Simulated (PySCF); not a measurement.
# BSiH3 (SMILES B[SiH]): USVWN5/STO-3G

What is the vertical ionisation energy of BSiH3 at USVWN5/STO-3G? 

Program for the calculation: PySCF 2.14.0.

8 further runs of the same task are left out: 8 set aside as unsound or not needed.

### 1 The molecule

BSiH3 has 5 atoms, charge 0, and is taken as a triplet. SMILES: `B[SiH]`. Geometry: relaxed at GFN2-xTB.

Bond lengths: B1–Si2 1.878 Å, B1–H3 1.179 Å, B1–H4 1.176 Å, Si2–H5 1.476 Å. Angles: B1–Si2–H5 134.9°, Si2–B1–H3 120.6°, Si2–B1–H4 121.0°, H3–B1–H4 118.4°.

### 2 The energy at USVWN5/STO-3G

Contents of input.py:

```python
from pyscf import gto, dft

system = gto.Mole()
system.atom = '''
B   -0.206730  -0.708170   0.126670
Si   0.760780   0.829450  -0.350440
H   -1.303690  -0.620750   0.549520
H    0.263590  -1.779740   0.010050
H    0.486040   2.279200  -0.335800
'''
system.verbose = 3
system.spin = 2
system.charge = 0
system.max_memory = 1860
system.basis = 'sto-3g'
system.build()

mf = dft.UKS(system, xc='svwn')
mf.grids.level = 5
mf.conv_tol = 1e-10
mf.kernel()
if not mf.converged:
    mf = mf.newton().run(mf.mo_coeff, mf.mo_occ)

energy = mf.e_tot
print('Final energy', energy)
```

Command:

```console
OMP_NUM_THREADS=1 python input.py
```

What it wrote:

```text
WARN: HOMO -0.117596327701296 >= LUMO -0.151136209400231

converged SCF energy = -310.81290715799  <S^2> = 2.0008964  2S+1 = 3.0005976
Final energy -310.8129071579895
```

Run time: 2.2 s. Hardware: 1 thread of Arm Neoverse V1, shared host; peak memory 0.14 GiB.

### 3 The doublet cation at the same level

Contents of geometry.xyz:

```xyz
5
BH3Si
B     -0.206730    -0.708170     0.126670
Si     0.760780     0.829450    -0.350440
H     -1.303690    -0.620750     0.549520
H      0.263590    -1.779740     0.010050
H      0.486040     2.279200    -0.335800
```

Contents of input.py:

```python
from pyscf import gto, dft

mol = gto.M(
    atom='geometry.xyz',
    verbose=4,
    spin=1,
    charge=1,
    max_memory=1860,
    basis='sto-3g',
)

ks = dft.UKS(mol)
ks.xc = 'svwn'
ks.grids.level = 5
ks.conv_tol = 1e-10
ks.kernel()
if not ks.converged:
    ks = ks.newton().run(ks.mo_coeff, ks.mo_occ)

etot = ks.e_tot
print('E(%s) = %.9f' % ('SVWN5', etot))
```

Command:

```console
OMP_NUM_THREADS=1 python input.py
```

What it wrote:

```text
PySCF version 2.14.0

[INPUT] num. atoms = 5
[INPUT] num. electrons = 21
[INPUT] charge = 1
[INPUT] spin (= nelec alpha-beta = 2S) = 1
[INPUT] symmetry False subgroup None
[INPUT] Mole.unit = angstrom
[INPUT] Symbol           X                Y                Z      unit          X                Y                Z       unit  Magmom
[INPUT]  1 B     -0.206730000000  -0.708170000000   0.126670000000 AA   -0.390663081731  -1.338247349633   0.239371608199 Bohr   0.0
[INPUT]  2 Si     0.760780000000   0.829450000000  -0.350440000000 AA    1.437665841047   1.567433334020  -0.662235623093 Bohr   0.0
[INPUT]  3 H     -1.303690000000  -0.620750000000   0.549520000000 AA   -2.463617051334  -1.173047491824   1.038442299971 Bohr   0.0
[INPUT]  4 H      0.263590000000  -1.779740000000   0.010050000000 AA    0.498112909174  -3.363221172933   0.018991747552 Bohr   0.0
[INPUT]  5 H      0.486040000000   2.279200000000  -0.335800000000 AA    0.918482485584   4.307063783109  -0.634570032629 Bohr   0.0

nuclear repulsion = 36.1605377382727
number of shells = 11
number of NR pGTOs = 51
number of NR cGTOs = 17
basis = sto-3g
ecp = {}

******** <class 'pyscf.dft.uks.UKS'> ********
method = UKS
initial guess = minao
damping factor = 0
level_shift factor = 0
DIIS = <class 'pyscf.scf.diis.CDIIS'>
diis_start_cycle = 1
diis_space = 8
diis_damp = 0
SCF conv_tol = 1e-10
SCF conv_tol_grad = None
SCF max_cycles = 50
direct_scf = True
direct_scf_tol = 1e-13
number electrons alpha = 11  beta = 10
XC library pyscf.dft.libxc version 7.0.0
    S. Lehtola, C. Steigemann, M. J.T. Oliveira, and M. A.L. Marques.,  SoftwareX 7, 1–5 (2018)
XC functionals = svwn
    P. A. M. Dirac.,  Math. Proc. Cambridge Philos. Soc. 26, 376 (1930)
    F. Bloch.,  Z. Phys. 57, 545 (1929)
    S. H. Vosko, L. Wilk, and M. Nusair.,  Can. J. Phys. 58, 1200 (1980)
radial grids:
    Treutler-Ahlrichs [JCP 102, 346 (1995); DOI:10.1063/1.469408] (M4) radial grids

becke partition: Becke, JCP 88, 2547 (1988); DOI:10.1063/1.454033
pruning grids: <function nwchem_prune>
grids dens level: 5
symmetrized grids: False
atomic radii adjust function: <function treutler_atomic_radii_adjust>
small_rho_cutoff = 0
Set gradient conv threshold to 1e-05
tot grids = 157336
init E= -310.585212355244
[... the frontier-level lines of each cycle are left out ...]

cycle= 1 E= -310.478950480063  delta_E= 0.106  |g|= 0.294  |ddm|= 1.94
cycle= 2 E= -308.453128745243  delta_E= 2.03  |g|= 1.09  |ddm|= 2.45
cycle= 3 E= -310.574418299119  delta_E= -2.12  |g|= 0.0548  |ddm|= 2.19
cycle= 4 E= -310.577917033215  delta_E= -0.0035  |g|= 0.0343  |ddm|= 0.234
cycle= 5 E= -310.579617682849  delta_E= -0.0017  |g|= 0.00808  |ddm|= 0.0885
cycle= 6 E= -310.579680846368  delta_E= -6.32e-05  |g|= 0.00405  |ddm|= 0.0207
cycle= 7 E= -310.57969620169  delta_E= -1.54e-05  |g|= 0.000992  |ddm|= 0.00728
cycle= 8 E= -310.57969757591  delta_E= -1.37e-06  |g|= 0.000163  |ddm|= 0.00404
cycle= 9 E= -310.579697593173  delta_E= -1.73e-08  |g|= 9.73e-05  |ddm|= 0.00434
cycle= 10 E= -310.579697619223  delta_E= -2.61e-08  |g|= 4.32e-05  |ddm|= 0.00333
cycle= 11 E= -310.579697625147  delta_E= -5.92e-09  |g|= 3.84e-06  |ddm|= 0.00102
cycle= 12 E= -310.579697625179  delta_E= -3.25e-11  |g|= 9.55e-07  |ddm|= 3.27e-05
Extra cycle  E= -310.579697625177  delta_E= 2.33e-12  |g|= 1.71e-06  |ddm|= 9.67e-06
converged SCF energy = -310.579697625177  <S^2> = 0.75304193  2S+1 = 2.0030396
E(SVWN5) = -310.579697625
```

Run time: 2.6 s. Hardware: 1 thread of Arm Neoverse V1, shared host; peak memory 0.14 GiB.

### 4 Summary of results

At USVWN5/STO-3G:

```
                                          quantity          value
                       triplet BSiH3: total energy  -310.81291 Eh
                      triplet BSiH3: dipole moment         1.92 D
 triplet BSiH3: HOMO energy (highest over α and β)       -1.95 eV
  triplet BSiH3: LUMO energy (lowest over α and β)       -0.89 eV
                               triplet BSiH3: ⟨S²⟩          2.001
                      doublet cation: total energy  -310.57970 Eh
doublet cation: HOMO energy (highest over α and β)      -10.68 eV
 doublet cation: LUMO energy (lowest over α and β)      -10.59 eV
                              doublet cation: ⟨S²⟩          0.753
vertical ionisation energy (to the doublet cation)       6.346 eV
```

The vertical ionisation energy comes to 6.35 eV (612 kJ/mol). In a minimal basis such a difference can be off by several eV, whatever the method.
